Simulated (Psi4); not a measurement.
# SiO (SMILES O=[Si]) at wB97M-V/cc-pVDZ (sweep point 8)

What is the vertical singlet–triplet gap of SiO at wB97M-V/cc-pVDZ (sweep point 8)? 

The calculation is run with Psi4 1.11.

2 further runs of the same task are left out: 2 set aside as unsound or not needed.

**Experimental background.**

The adiabatic ionisation energy of gaseous SiO is estimated as $11.59 \pm 0.01$ eV from 1+1 REMPI of a laser-ablated plume in a Paul trap, allowing for a lowering of the threshold by the trap field of at most about 17 meV [1]. An earlier photoelectron value, quoted in the same work, is $11.61 \pm 0.01$ eV [1]. The two agree within their uncertainties, though the photoelectron value is reported to disagree with an earlier fit to a Rydberg series [1].

The $A\,^1\Pi \leftarrow X\,^1\Sigma^+$ absorption of SiO in solid neon is a vibrational progression that starts at about 235 nm at 6 K [2] and extends to shorter wavelengths. A very weak progression from laser-vaporised $\mathrm{Mg_2SiO_4}$, also in neon, originates at 234 nm at 6.3 K [3]. In the gas, REMPI places the (5,0) band at 213.977 nm and the (6,0) band at 210.47 nm [1]. These are origins and single vibronic bands, not vertical excitation energies.

The Si–O stretching fundamental in solid neon lies at 1228 $\mathrm{cm^{-1}}$ at 6.3 K [3]; a second study, at 6.5 K, finds 1228.5 $\mathrm{cm^{-1}}$ in one experiment and 1228.0 $\mathrm{cm^{-1}}$ in the others [4]. Anharmonicity puts the harmonic wavenumber of the free molecule roughly 12 $\mathrm{cm^{-1}}$ above its fundamental.

Sources

[1] "IP determination and 1+1 REMPI spectrum of SiO at 210-220 nm with implications for SiO$^{+}$ ion trap loading" (2017, arXiv:1710.08905)
[2] "Formation of silicon oxide grains at low temperature" (2013, arXiv:1312.5517)
[3] "Cold condensation of dust in the ISM" (2015, arXiv:1502.00388)
[4] "Separate silicate and carbonaceous solids formed from mixed atomic and molecular species diffusing in neon ice" (2020, arXiv:2002.10728)

The runs below aren't set against these values.

**1. The system as given**

SiO has 2 atoms, charge 0, and is taken as a singlet. As SMILES, `O=[Si]`. The shape is that of a PBE0-D4/def2-TZVP optimisation.

Bond lengths: O1–Si2 1.509 Å.

**2. The energy at wB97M-V/cc-pVDZ (sweep point 8)**

Contents of osi.dat:

```
memory 1600 MB

molecule {
  O     -0.640700     0.231500    -0.324000
  Si     0.640700    -0.231500     0.324000
  symmetry c1
}

set {
  basis                cc-pVDZ
  puream               true
  scf_type             pk
  dft_radial_points    99
  dft_spherical_points 590
}

energy("wb97m-v")
print_variables()
```

Command:

```sh
$ psi4 -n 1 osi.dat osi.out
```

osi.out, cut to the lines that bear on the results:

```text
[...]
  Running in c1 symmetry.
[...]
  Nuclear repulsion =   39.283332351226669
[...]
  Multiplicity = 1
[...]
  Nalpha       = 11
  Nbeta        = 11
[...]
    Number of basis functions: 32
[...]
   @RKS iter   1:  -364.47731498294644   -5.78000e-01   2.16913e-02 ADIIS/DIIS
[...]
   @RKS iter   8:  -364.68641495167788   -1.19061e-08   9.80434e-07 DIIS
[...]
    Orbital Energies [Eh]
    ---------------------
    Doubly Occupied:
       1A    -66.448958     2A    -19.327927     3A     -5.477766
       4A     -3.791918     5A     -3.791918     6A     -3.788001
       7A     -1.067512     8A     -0.539215     9A     -0.428349
      10A     -0.428349    11A     -0.397991
[...]
  @RKS Final Energy:  -364.68641495167788
   => Energetics <=
    Nuclear Repulsion Energy =             39.2833323512266688
    One-Electron Energy =                -583.0044192686914357
    Two-Electron Energy =                 201.2096341341517416
    DFT Exchange-Correlation Energy =     -22.2680384394385342
    Empirical Dispersion Energy =           0.0000000000000000
    VV10 Nonlocal Energy =                  0.0930762710736362
    Total Energy =                       -364.6864149516778753
[...]
 Multipole Moments:
 ------------------------------------------------------------------------------------
     Multipole            Electronic (a.u.)      Nuclear  (a.u.)        Total (a.u.)
 ------------------------------------------------------------------------------------
 L = 1.  Multiply by 2.5417464519 to convert [e a0] to [Debye]
 Dipole X            :          0.0000000            0.0000000            0.0000000
 Dipole Y            :          0.0000000            0.0000000            0.0000000
 Dipole Z            :          1.1090546            0.0073522            1.1164069
 Magnitude           :                                                    1.1164069
[...]
```

Run time: 15 s. Hardware: 1 thread of Intel Xeon Platinum 8375C at 2.90GHz (Ice Lake), shared host; peak memory 0.55 GiB.

**3. The triplet at the same level**

Contents of job.in:

```
memory 1600 MB

molecule mol {
  0 3
  O     -0.640700     0.231500    -0.324000
  Si     0.640700    -0.231500     0.324000
  units angstrom
  symmetry c1
}

set {
  basis                cc-pVDZ
  reference            uks
  puream               true
  scf_type             pk
  dft_radial_points    99
  dft_spherical_points 590
  maxiter              150
}

energy_value = energy('wb97m-v')
```

Command:

```sh
$ psi4 job.in job.out -n 1
```

job.out, cut to the lines that bear on the results:

```text
[...]
  Running in c1 symmetry.
[...]
  Nuclear repulsion =   39.283332351226669
[...]
  Multiplicity = 3
[...]
  Nalpha       = 12
  Nbeta        = 10
[...]
    Number of basis functions: 32
[...]
   @UKS iter   1:  -364.27801196250505   -3.78697e-01   2.20821e-02 DIIS/ADIIS
[...]
   @UKS iter  11:  -364.51878824821114   -3.67019e-08   5.74038e-07 DIIS
[...]
   @S^2 Observed:                2.006209141E+00
[...]
    Orbital Energies [Eh]
    ---------------------
    Alpha Occupied:
       1A    -66.481274     2A    -19.367624     3A     -5.507010
       4A     -3.824214     5A     -3.821320     6A     -3.819186
       7A     -1.114282     8A     -0.593206     9A     -0.475244
      10A     -0.463295    11A     -0.455098    12A     -0.227481
    Alpha Virtual:
      13A     -0.007635    14A      0.112645    15A      0.296241
      16A      0.364428    17A      0.368341    18A      0.413587
      19A      0.417561    20A      0.430595    21A      0.511866
      22A      0.518215    23A      0.800230    24A      1.124747
      25A      1.126991    26A      1.136555    27A      1.800833
[...]
  @UKS Final Energy:  -364.51878824821114
   => Energetics <=
    Nuclear Repulsion Energy =             39.2833323512266688
    One-Electron Energy =                -582.2857669383852226
    Two-Electron Energy =                 200.6405562105699119
    DFT Exchange-Correlation Energy =     -22.2499169051116397
    Empirical Dispersion Energy =           0.0000000000000000
    VV10 Nonlocal Energy =                  0.0930070334891995
    Total Energy =                       -364.5187882482110808
[...]
 Multipole Moments:
 ------------------------------------------------------------------------------------
     Multipole            Electronic (a.u.)      Nuclear  (a.u.)        Total (a.u.)
 ------------------------------------------------------------------------------------
 L = 1.  Multiply by 2.5417464519 to convert [e a0] to [Debye]
 Dipole X            :         -0.0000000            0.0000000           -0.0000000
 Dipole Y            :         -0.0000000            0.0000000           -0.0000000
 Dipole Z            :          1.0034182            0.0073522            1.0107705
 Magnitude           :                                                    1.0107705
[...]
```

Run time: 21 s. Hardware: 1 thread of Intel Xeon Platinum 8375C at 2.90GHz (Ice Lake), shared host; peak memory 0.55 GiB.

**4. Summary of results**

At wB97M-V/cc-pVDZ (sweep point 8):

| quantity | value |
| --- | --- |
| singlet: total energy | -364.68641 Eh |
| singlet: dipole moment | 2.84 D |
| singlet: HOMO energy | -10.83 eV |
| singlet: LUMO energy | 0.51 eV |
| singlet: HOMO–LUMO gap | 11.34 eV |
| triplet: total energy | -364.51879 Eh |
| triplet: dipole moment | 2.57 D |
| triplet: HOMO energy (highest over α and β) | -6.19 eV |
| triplet: LUMO energy (lowest over α and β) | -3.87 eV |
| triplet: ⟨S²⟩ | 2.006 |
| vertical energy of the triplet above the singlet | 4.561 eV |

At this shape the triplet lies 4.56 eV (440 kJ/mol) above the singlet.
